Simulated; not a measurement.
# O₂ (triplet): one geometry, many settings at distance O1–O2 = 1.193 Å

Aim: run O₂ (triplet) at one geometry under a spread of methods and options, and see what each costs and gives.

Method: the settings change from run to run; program: unnamed code, Gaussian basis.

24 further runs of the same task are left out: 4 for a known fault of the program, 18 that didn't finish, 2 set aside as unsound or not needed.

### 1 What is computed

The geometry derives from a PBE0/def2-TZVP stationary point (not a proven minimum). One bond is set to the value named and the two fragments are kept rigid.

2 atoms, charge 0, spin multiplicity 3.

Atoms are counted from 1 here; the program's logs count them from 0.

Bond lengths: O1–O2 1.193 Å.

### 2 BCCD on UHF/6-31G

Contents of in.yaml:

```yaml
crystal:
  periodic: [false, false, false]
  atoms:
    - {symbol: O, position_ang: [0.000000, 0.000000, 0.000000]}
    - {symbol: O, position_ang: [0.000000, 0.000000, 1.192820]}
basis:
  gaussian: {orbitals: 6-31G, fitting: {mean_field: def2-universal-jkfit}}
magnetization: {spin_polarized: true, initial_magnetization: 2}
correlation: {method: bccd, electrons: outside_noble_gas}
```

On the command line:

```console
$ dft run in.yaml --threads 1 --pin off --events-out ev --progress --plain --max-ram 2393MiB
```

The program printed:

```text
Functional definition: HF
  name "HF"
  cite "Fock, Z. Phys. 61, 126 (1930) doi:10.1007/BF01340294"
  parent pbe
  exchange = exact_x
  correlation = 0
154 factors; integrals over basis functions are off by at most 3.9e-3 eV
mean field evaluation 1: about -4068.8162 eV, gradient 9.9e0 eV
mean field evaluation 2: about -4069.2832 eV, gradient 3.0e0 eV
mean field evaluation 4: about -4069.3463 eV, gradient 3.0e-1 eV
mean field evaluation 8: about -4069.2833 eV, gradient 3.0e0 eV
mean field evaluation 16: about -4069.3464 eV, gradient 8.7e-2 eV
mean field -4069.34707600 eV, -149.5457467406 hartree, gradient 9.6e-6 eV, S^2 2.032706; 2 other end points of the search recorded, 0 dependent functions left out
2 core orbitals not correlated: weight in the atoms' cores, before any rotation towards them, 1.000 or more for the frozen orbitals, at most 0.000 for the correlated occupied ones
reference -4069.34707600 eV, -149.5457467406 hartree; 7, 5 occupied and 9, 11 virtual orbitals, 154 factors
second order -6.35837874 eV of doubles, -0.00000000 eV of singles
cycle   1  -5.99060074 eV  change    3.7e-1 eV  update   6.7e-2
cycle   2  -6.21770051 eV  change   -2.3e-1 eV  update   2.0e-2
cycle   3  -6.24883736 eV  change   -3.1e-2 eV  update   8.7e-3
cycle   4  -6.24868440 eV  change    1.5e-4 eV  update   1.8e-3
cycle   5  -6.24956749 eV  change   -8.8e-4 eV  update   6.1e-4
cycle   6  -6.24975993 eV  change   -1.9e-4 eV  update   1.6e-4
cycle   7  -6.24981922 eV  change   -5.9e-5 eV  update   3.2e-5
cycle   8  -6.24982542 eV  change   -6.2e-6 eV  update   7.5e-6
Total energy: -4075.59690143 eV, -149.7754235886 hartree
```

Wall time 0.36 s (1 thread of Arm Neoverse V1, shared host).

From the report: ⟨S²⟩ of the determinant 2.033 (pure triplet: 2.00); correlation -6.2498 eV; largest double amplitude 0.11.

### 3 CASCI(12,8)/def2-SVP

Contents of in.yaml:

```yaml
crystal:
  periodic: [false, false, false]
  atoms:
    - {symbol: O, position_ang: [0.000000, 0.000000, 0.000000]}
    - {symbol: O, position_ang: [0.000000, 0.000000, 1.192820]}
basis:
  gaussian: {orbitals: def2-SVP}
magnetization: {spin_polarized: false, initial_magnetization: 2}
correlation: {active_space: {window: {electrons: 12, orbitals: 8}, fixed_orbitals: true, states: [{multiplicity: 3, weights: [1, 1, 0.5]}], root: 2}}
```

The command is unchanged.

The program printed:

```text
Functional definition: HF
  name "HF"
  cite "Fock, Z. Phys. 61, 126 (1930) doi:10.1007/BF01340294"
  parent pbe
  exchange = exact_x
  correlation = 0
438 factors; integrals over basis functions are off by at most 7.7e-8 eV
mean field evaluation 1: about -4066.8813 eV, gradient 1.6e1 eV
mean field evaluation 2: about -4066.8849 eV, gradient 1.6e1 eV
mean field evaluation 4: about -4067.3762 eV, gradient 6.0e-1 eV
mean field evaluation 8: about -4067.3774 eV, gradient 1.6e-4 eV
mean field evaluation 16: about -4067.3753 eV, gradient 8.3e-2 eV
mean field -4067.37736763 eV, -149.4733612929 hartree, gradient 1.1e-6 eV, S^2 2.000000; 2 other end points of the search recorded, 0 dependent functions left out
reference -4067.37736763 eV, -149.4733612929 hartree; 9, 7 occupied and 19, 21 virtual orbitals, 438 factors
state -4069.54299134 eV, -149.5529464964 hartree
state -4063.31240998 eV, -149.3239768548 hartree
state -4063.31240998 eV, -149.3239768548 hartree
Total energy: -4063.31240998 eV, -149.3239768548 hartree
```

Wall time 0.18 s (1 thread of Arm Neoverse V1, shared host).

From the report: 96 determinants; active occupations (of the averaged states) 2.00, 2.00, 1.98, 1.68, 1.68, 1.31, 1.31, 0.02.

### 4 CCSD/pcseg-2

Contents of in.yaml:

```yaml
crystal:
  periodic: [false, false, false]
  atoms:
    - {symbol: O, position_ang: [0.000000, 0.000000, 0.000000]}
    - {symbol: O, position_ang: [0.000000, 0.000000, 1.192820]}
basis:
  gaussian: {orbitals: pcseg-2, fitting: {mean_field: def2-universal-jkfit}}
magnetization: {spin_polarized: true, initial_magnetization: 2}
hamiltonian: {xc: {name: PBE0}}
correlation: {method: ccsd, electrons: outside_noble_gas}
scf: {lower_state_search: light}
```

Launched as before.

The program printed (excerpt; [...] marks lines left out):

```text
Functional definition: PBE0
  name "PBE0"
  cite "Adamo & Barone, J. Chem. Phys. 110, 6158 (1999) doi:10.1063/1.478522"
  cite "Perdew, Burke & Ernzerhof, Phys. Rev. Lett. 77, 3865 (1996) doi:10.1103/PhysRevLett.77.3865"
  parent pbe
[...]
154 factors; integrals over basis functions are off by at most 6.1e-1 eV
[...]
mean field -4088.02006230 eV, -150.2319663301 hartree, gradient 1.2e-6 eV, S^2 2.009569; 0 other end points of the search recorded, 0 dependent functions left out
2 core orbitals not correlated: weight in the atoms' cores, before any rotation towards them, 1.000 or more for the frozen orbitals, at most 0.000 for the correlated occupied ones
reference -4072.55007081 eV, -149.6634546285 hartree; 7, 5 occupied and 51, 53 virtual orbitals, 154 factors
second order -12.07993769 eV of doubles, -0.24192915 eV of singles
cycle   1  -11.39683067 eV  change    9.2e-1 eV  update   8.3e-2
[...]
cycle   9  -11.85412567 eV  change    5.8e-6 eV  update   1.8e-6
Total energy: -4084.40419647 eV, -150.0990857117 hartree
```

Run time: 1.2 s. Hardware: 1 thread of Arm Neoverse V1, shared host.

From the report: ⟨S²⟩ of the determinant 2.010 (pure triplet: 2.00); correlation -11.8541 eV; T1 0.004; largest double amplitude 0.09. The orbitals are Kohn-Sham ones, so correlation energy and T1 don't compare with those on Hartree-Fock orbitals.

### 5 CCSDT(Q) on UHF/6-31G

Contents of in.yaml:

```yaml
crystal:
  periodic: [false, false, false]
  atoms:
    - {symbol: O, position_ang: [0.000000, 0.000000, 0.000000]}
    - {symbol: O, position_ang: [0.000000, 0.000000, 1.192820]}
basis:
  gaussian: {orbitals: 6-31G}
magnetization: {spin_polarized: true, initial_magnetization: 2}
correlation: {method: ccsdt_q, electrons: all}
```

Same command.

The program printed (excerpt; [...] marks lines left out):

```text
Functional definition: HF
  name "HF"
  cite "Fock, Z. Phys. 61, 126 (1930) doi:10.1007/BF01340294"
  parent pbe
[...]
272 factors; integrals over basis functions are off by at most 3.9e-8 eV
[...]
mean field -4069.34937388 eV, -149.5458311861 hartree, gradient 1.7e-6 eV, S^2 2.032717; 2 other end points of the search recorded, 0 dependent functions left out
reference -4069.34937388 eV, -149.5458311861 hartree; 9, 7 occupied and 9, 11 virtual orbitals, 272 factors
second order -6.41062345 eV of doubles, -0.00000000 eV of singles
cycle   1  -6.01340714 eV  change    4.0e-1 eV  update   7.5e-2
[...]
cycle  12  -6.46778732 eV  change   -1.6e-8 eV  update   5.4e-7
perturbative correction -0.05083214 eV, -0.0018680468 hartree
Total energy: -4075.86799334 eV, -149.7853860327 hartree
```

It took 5.5 s on 1 thread of Arm Neoverse V1, shared host.

From the report: ⟨S²⟩ of the determinant 2.033 (pure triplet: 2.00); correlation -6.5186 eV; T1 0.011; largest double amplitude 0.12.

### 6 NEVPT4(SD)(4,5)/6-31G

Contents of in.yaml:

```yaml
crystal:
  periodic: [false, false, false]
  atoms:
    - {symbol: O, position_ang: [0.000000, 0.000000, 0.000000]}
    - {symbol: O, position_ang: [0.000000, 0.000000, 1.192820]}
basis:
  gaussian: {orbitals: 6-31G}
magnetization: {spin_polarized: false, initial_magnetization: 2}
correlation: {method: fic_nevpt4_sd, electrons: outside_noble_gas, active_space: {window: {electrons: 4, orbitals: 5}}}
```

Launched as before.

The program printed:

```text
Functional definition: HF
  name "HF"
  cite "Fock, Z. Phys. 61, 126 (1930) doi:10.1007/BF01340294"
  parent pbe
  exchange = exact_x
  correlation = 0
155 factors; integrals over basis functions are off by at most 9.7e-5 eV
mean field evaluation 1: about -4068.4235 eV, gradient 1.2e1 eV
mean field evaluation 2: about -4068.4533 eV, gradient 1.2e1 eV
mean field evaluation 4: about -4068.8779 eV, gradient 6.1e-1 eV
mean field evaluation 8: about -4068.8790 eV, gradient 4.2e-4 eV
mean field evaluation 16: about -4068.8838 eV, gradient 1.8e-1 eV
mean field evaluation 32: about -4068.8790 eV, gradient 2.2e-3 eV
mean field -4068.88457127 eV, -149.5287500052 hartree, gradient 1.7e-6 eV, S^2 2.000000; 4 other end points of the search recorded, 0 dependent functions left out
reference -4068.87902888 eV, -149.5285463262 hartree; 9, 7 occupied and 9, 11 virtual orbitals, 155 factors
state -4069.85447849 eV, -149.5643934382 hartree
state -4069.85447849 eV, -149.5643934382 hartree; corrected -4075.51371655 eV, -149.7723666006 hartree
Total energy: -4075.51371655 eV, -149.7723666006 hartree
```

It took 1.3 s on 1 thread of Arm Neoverse V1, shared host.

From the report: 52 determinants; active occupations 1.97, 1.00, 1.00, 0.03, 0.00.

### 7 NEVPT2(4,9)/cc-pVDZ

Contents of in.yaml:

```yaml
crystal:
  periodic: [false, false, false]
  atoms:
    - {symbol: O, position_ang: [0.000000, 0.000000, 0.000000]}
    - {symbol: O, position_ang: [0.000000, 0.000000, 1.192820]}
basis:
  gaussian: {orbitals: cc-pVDZ}
magnetization: {spin_polarized: false, initial_magnetization: 2}
correlation: {method: sc_nevpt2, electrons: valence, active_space: {window: {electrons: 4, orbitals: 9}, states: [{multiplicity: 3, weights: [1, 0.5, 1]}], root: 0}}
accuracy: high
scf: {lower_state_search: off}
output: {forces: true}
```

The command is unchanged.

The program printed (excerpt; [...] marks lines left out):

```text
Functional definition: HF
  name "HF"
  cite "Fock, Z. Phys. 61, 126 (1930) doi:10.1007/BF01340294"
  parent pbe
[...]
499 factors; integrals over basis functions are off by at most 2.3e-9 eV
[...]
mean field -4071.11215595 eV, -149.6106122324 hartree, gradient 5.1e-9 eV, S^2 2.000000; 0 other end points of the search recorded, 0 dependent functions left out
reference -4071.11215595 eV, -149.6106122324 hartree; 9, 7 occupied and 19, 21 virtual orbitals, 499 factors
state -4072.21555772 eV, -149.6511614993 hartree
state -4067.02188120 eV, -149.4602974076 hartree
state -4063.92410693 eV, -149.3464563031 hartree
state -4072.21555772 eV, -149.6511614993 hartree; corrected -4080.07743552 eV, -149.9400801797 hartree
state -4067.02188120 eV, -149.4602974076 hartree; corrected -4073.60713282 eV, -149.7023009410 hartree
state -4063.92410693 eV, -149.3464563031 hartree; corrected -4071.87547062 eV, -149.6386635289 hartree
[...]
Total energy: -4080.07743552 eV, -149.9400801797 hartree
Atom 0 at     0.000000     0.000000     0.000000 Å, force    -0.000000     0.000000     1.006519 eV/Å
Atom 1 at     0.000000     0.000000     1.192820 Å, force     0.000000    -0.000000    -1.006519 eV/Å
Dipole moment:     0.000000    -0.000000     0.000000 e Å
Checks for a lower state left out: stability, starts, cluster_reference, orbital_swaps, neighbouring_geometries, increment
```

It took 6.5 s on 1 thread of Arm Neoverse V1, shared host.

From the report: 348 determinants; active occupations (of the averaged states) 1.40, 1.38, 1.19, 0.01, 0.01, 0.01, 0.00, 0.00, 0.00.

### 8 All runs side by side

Where basis and cores are those of an earlier FCI/6-31G run (-4075.8210 eV), and the state is the same kind, the miss against it is given.

```tsv
level	correlated	functions	energy (eV)	from FCI (meV)	time
BCCD on UHF/6-31G	outside noble gas	18	-4075.5969	224.1	0.36 s
CASCI(12,8)/def2-SVP (excited root 2 of an average)		28	-4063.3124		0.18 s
CCSD/pcseg-2 (on PBE0 orbitals)	outside noble gas	60	-4084.4042		1.2 s
CCSDT(Q) on UHF/6-31G	all	18	-4075.8680		5.5 s
NEVPT4(SD)(4,5)/6-31G	outside noble gas	18	-4075.5137	307.3	1.3 s
NEVPT2(4,9)/cc-pVDZ (lowest root of an average)	valence	28	-4080.0774		6.5 s
```

### 9 What came out

| quantity | value |
| --- | --- |
| runs | 6 |
| quickest | CASCI(12,8)/def2-SVP (excited root 2 of an average), 0.18 s |
| slowest | NEVPT2(4,9)/cc-pVDZ (lowest root of an average), 6.5 s |

Total energies in different bases, with other cores or another treatment of relativity can't be set against each other. NEVPT2(4,9)/cc-pVDZ (lowest root of an average) took 36 times as long as CASCI(12,8)/def2-SVP (excited root 2 of an average); the jobs differ in more than the method. Among the correlated runs with a miss given, it spans +224 to +307 meV.
